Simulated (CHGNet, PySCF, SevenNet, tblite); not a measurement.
# How well does each level of theory give the lattice constant a of zinc-blende InSb?

Reference value: 6.468 Å (measured, static lattice: zero-point anharmonic expansion removed; as tabulated in Mejia-Rodriguez and Trickey (2018), arXiv:1807.09216).

What do GFN2-xTB, CHGNet 0.3.0, CHGNet-r²SCAN, SevenNet-0, Hartree–Fock, MP2 give, and how far is each from the reference?


```csv
level (code),value (Å),error (%)
GFN2-xTB (tblite),6.787,+4.93
CHGNet 0.3.0,6.644,+2.72
CHGNet-r²SCAN,6.561,+1.44
SevenNet-0,6.635,+2.58
Hartree–Fock (PySCF),6.601 ± 0.02,+2.06
MP2 (PySCF),6.567 ± 0.02,+1.53
```

Once the reference is moved by up to 0.10 % (a margin picked here for doubts on the reference and the settings) and values within 0.10 % count as equal, the nearest can be CHGNet-r²SCAN (+1.44 %) or MP2 (+1.53 %). Among them GFN2-xTB (+4.93 %) misses by most. Every level misses the reference by more than 1 %. All 6 levels lie above the reference.

A ± on a computed value is a rough bar: the spread of its extrapolation, a floor set from checks against published values, or a statistical error. MP2: the In 4d shell is left out of the correlation, which tends to make the lattice constant too long, and the bar doesn't cover this. GFN2-xTB: the method was fitted mainly to molecules. GFN2-xTB: the gap of the solid is closed in this run. GFN2-xTB: the run uses a supercell at the zone centre in place of a k mesh.

Machine-learned potentials (CHGNet 0.3.0, CHGNet-r²SCAN, SevenNet-0) are trained on DFT data: a solid inside that data is no test of them.

Differences are worked out from the printed values.
